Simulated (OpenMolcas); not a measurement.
# C2H7N (dimethylamine) at revTPSS/6-31G

Aim: the energy change on altering one bond length of C2H7N (dimethylamine) at revTPSS/6-31G, from 2 runs. 

Program for the calculation: OpenMolcas 26.06.

**Measured values to compare with.**

From NIST CCCBDB, for the gas: dipole moment 1.03 D.

The results are compared with them further down.

## Step 1: The structure to begin with

The species is C2H7N (10 atoms), meant as a singlet with charge 0. SMILES: `CNC`. The coordinates come from a PBE0-D4/def2-TZVP relaxation.

Bond lengths: C1–N2 1.445 Å, N2–C3 1.445 Å, C1–H4 1.092 Å, C1–H5 1.094 Å, C1–H6 1.104 Å, N2–H7 1.011 Å, C3–H8 1.094 Å, C3–H9 1.092 Å, C3–H10 1.104 Å. Some angles: C1–N2–C3 112.8°, C1–N2–H7 109.8°, C3–N2–H7 109.8°, N2–C1–H4 110.0°, N2–C1–H5 109.4°, N2–C1–H6 114.0°, N2–C3–H8 109.4°, N2–C3–H9 110.0°, N2–C3–H10 114.0°, H4–C1–H5 107.5°.

## Step 2: Energy and forces at revTPSS/6-31G

Contents of job.inp:

```
&GATEWAY
BasLib=$CurrDir
Coord
10
angstrom
C       -0.856700       0.407300      -0.748800
N       -0.459900      -0.174400       0.512500
C        0.945800      -0.503900       0.558500
H       -1.910600       0.690500      -0.714000
H       -0.740700      -0.334800      -1.544500
H       -0.268400       1.295100      -1.038900
H       -0.689100       0.456900       1.268600
H        1.158300      -1.294800      -0.167100
H        1.207400      -0.885700       1.547500
H        1.613700       0.343700       0.326200
Basis=6-31G
Group=NoSym
&SEWARD
&SCF
KSDFT=2
1.0 MGGA_X_REVTPSS
1.0 MGGA_C_REVTPSS
PrOrbitals=1 1
&ALASKA
```

The basis set 6-31G is read from a file made from the Basis Set Exchange's data (not shown).

Run with:

```sh
$ export MOLCAS_MEM=1860
$ pymolcas job.inp > job.log
```

Standard output:

```text
--- Start Module: gateway ---
[...]
--- Stop Module: gateway /rc=_RC_ALL_IS_WELL_ ---
[...]
      Basis functions           41
[...]
--- Start Module: scf ---
[...]
       Convergence after  11 Iterations
[...]
::    Total KS-DFT energy                            -135.1004856214
[...]
      Total spin, S                                     0.0000000000
[...]
      Total electronic charge=   26.000000
      Total            charge=   -0.000000
[...]
      Dipole Moment (debye):
      Origin of the operator (angstrom)=   -0.1109   -0.0739    0.1014
                   X=  4.8850E-01               Y=  1.0672E+00               Z=  7.0234E-02           Total=  1.1758E+00
      Quadrupole Moment (debye*angstrom):
[...]
--- Stop Module: scf /rc=_RC_ALL_IS_WELL_ ---
[...]
--- Start Module: alaska ---
[...]
 *              Molecular gradients               *
 **************************************************
  Irreducible representation: a
 ------------------------------------------------------------------------------------------
                              X                       Y                       Z
 ------------------------------------------------------------------------------------------
  C1                7.73320617178541E-03   -2.51055561581870E-03    1.42077089398356E-02
  N2                6.10773442487567E-03    3.04010757812190E-03   -6.29895144044657E-03
  C3               -1.39573110809224E-02    8.43677220544792E-03   -1.60068969321370E-03
  H4                4.02333742623684E-03   -1.19054034431887E-03   -3.34452871578544E-04
  H5               -6.92067306268952E-04    2.83746029644005E-03    2.93130479658110E-03
  H6               -3.32658845805134E-03   -5.29605756408635E-03    2.22355670891761E-03
  H7                6.09794117756413E-03   -4.71333928863515E-03   -1.16854308012684E-02
  H8               -7.01008103059952E-04    2.85744849074465E-03    2.96151425245461E-03
[...]
--- Stop Module: alaska /rc=_RC_ALL_IS_WELL_ ---
[...]
```

Run time: 8.4 s. Hardware: 1 thread of Arm Neoverse V1, shared host; peak memory 0.37 GiB.

## Step 3: The distorted shape at the same level

Contents of job.input:

```
* C2H7N Kohn-Sham DFT
>>> EXPORT MOLCAS_PRINT=2

&GATEWAY
 BasLib=$CurrDir
 Coord
 10
 angstrom
 C        0.724146      -0.017499      -0.801000
 N        1.120946      -0.599199       0.460300
 C        2.526646      -0.928699       0.506300
 H       -1.910600       0.690500      -0.714000
 H        0.840146      -0.759599      -1.596700
 H        1.312446       0.870301      -1.091100
 H        0.891746       0.032101       1.216400
 H        2.739146      -1.719599      -0.219300
 H        2.788246      -1.310499       1.495300
 H        3.194546      -0.081099       0.274000
 Basis=6-31G
 Group=NoSym

&SEWARD

&SCF
 KSDFT=2
 1.0 MGGA_X_REVTPSS
 1.0 MGGA_C_REVTPSS
 PrOrbitals=1 1

&ALASKA
```

The basis set 6-31G is read from a file made from the Basis Set Exchange's data (not shown).

Run with:

```sh
$ export MOLCAS_MEM=1860
$ pymolcas job.input > job.log
```

Standard output:

```text
--- Start Module: gateway ---
[...]
--- Stop Module: gateway /rc=_RC_ALL_IS_WELL_ ---
[...]
      Basis functions           41
[...]
--- Start Module: scf ---
[...]
       Convergence after  24 Iterations
[...]
::    Total KS-DFT energy                            -134.9100117395
[...]
      Total spin, S                                     0.0000000000
[...]
      Total electronic charge=   26.000000
      Total            charge=   -0.000000
[...]
      Dipole Moment (debye):
      Origin of the operator (angstrom)=    1.4346   -0.4892    0.0504
                   X=  3.5499E+00               Y=  1.0582E-01               Z=  6.8176E-01           Total=  3.6164E+00
      Quadrupole Moment (debye*angstrom):
[...]
--- Stop Module: scf /rc=_RC_ALL_IS_WELL_ ---
[...]
--- Start Module: alaska ---
[...]
 *              Molecular gradients               *
 **************************************************
  Irreducible representation: a
 ------------------------------------------------------------------------------------------
                              X                       Y                       Z
 ------------------------------------------------------------------------------------------
  C1               -1.26439658352222E-02    1.61802404360119E-02   -2.41684815828469E-03
  N2                3.16426671694012E-02   -2.33473772008637E-02    1.08476977513430E-02
  C3               -2.35031927701819E-02    1.94910678171100E-02    2.74444965448395E-03
  H4               -3.18957060644378E-02    8.01268401188321E-03    1.55046044860019E-03
  H5                1.13180816923790E-02    2.82668619594206E-03    2.40899580480525E-03
  H6                2.21539465260780E-02   -1.72157527505656E-02   -3.83288485095545E-03
  H7                4.87315800409049E-03   -6.73683529435909E-03   -1.06707392101670E-02
  H8               -1.52956090792777E-03    2.97013370616650E-03    2.48930124108870E-03
[...]
--- Stop Module: alaska /rc=_RC_ALL_IS_WELL_ ---
[...]
```

It took 13 s on 1 thread of Arm Neoverse V1, shared host; peak memory 0.37 GiB.

## Step 4: Results

At revTPSS/6-31G:

| quantity | value |
| --- | --- |
| first shape: total energy | -135.10049 Eh |
| first shape: dipole moment | 1.18 D |
| first shape: HOMO energy | -4.54 eV |
| first shape: LUMO energy | 2.13 eV |
| first shape: HOMO–LUMO gap | 6.67 eV |
| first shape: largest force on an atom | 0.843 eV/Å |
| distorted shape: total energy | -134.91001 Eh |
| distorted shape: dipole moment | 3.62 D |
| distorted shape: HOMO energy | -5.26 eV |
| distorted shape: LUMO energy | -3.84 eV |
| distorted shape: HOMO–LUMO gap | 1.42 eV |
| distorted shape: largest force on an atom | 2.098 eV/Å |
| energy change with the C1–H4 bond stretched from 1.092 to 2.730 Å | 5.183 eV |

In words: One bond (distorted shape) is far stretched, which a spin-restricted single reference describes badly; a broken-symmetry solution may lie lower. With the C1–H4 bond stretched from 1.092 to 2.730 Å the energy rises by 5.18 eV (120 kcal/mol). The first shape isn't relaxed at this level, so the change isn't measured from a minimum. A restricted reference can't describe the breaking bond well at this length. The largest force (first shape) is 0.84 eV/Å: the shape isn't a stationary point for this species at this level. Mulliken charges (first shape) run from -0.54 on N2 to +0.28 on H7; they depend strongly on the basis. Experiment gives 1.03 D for the dipole moment (NIST CCCBDB), so the computed value is 0.15 D (14 %) too high. Mulliken charges (distorted shape) run from -0.54 on N2 to +0.31 on H7; they depend strongly on the basis.
